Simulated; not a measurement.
Sb$_{2}$S$_{3}$ (Pnma): measured values beside static-lattice DFT from the program (plane waves, PAW), each functional on its own relaxed cell.

Basis and source of the measured values:
- gap: indirect, UV-vis, bulk at ambient condition; temperature not stated; as given in Phase transition mechanism and bandgap engineering of Sb2S3 at gigapascal pressures (2021), PMC9814834
- ΔH_f: room temperature; 298 K; as given in Amanda Wang, Ryan Kingsbury, Matthew McDermott et al., Scientific Reports (2021), doi:10.1038/s41598-021-94550-5

```json
[
 {"quantity": "gap (eV)", "measured": "1.73", "LDA": "1.09"},
 {"quantity": "ΔH_f (eV/atom)", "measured": "-0.42", "LDA": "-0.31"}
]
```

Where the basis is not the static lattice, differences also hold thermal and zero-point effects, which the calculations leave out.

Weakly bound layers, chains or molecules computed without a dispersion correction, so cells and soft constants are ill determined: Sb2S3, Pnma (Pearson symbol oP20). The cell was relaxed under the symmetry of its start. Spin–orbit coupling is left out wherever it is not named.

Potentials: the later of the program's two PAW sets.

The program is a plane-wave DFT code.

Formation energies count from the lowest solids of the elements computed at the same level, not from gases.
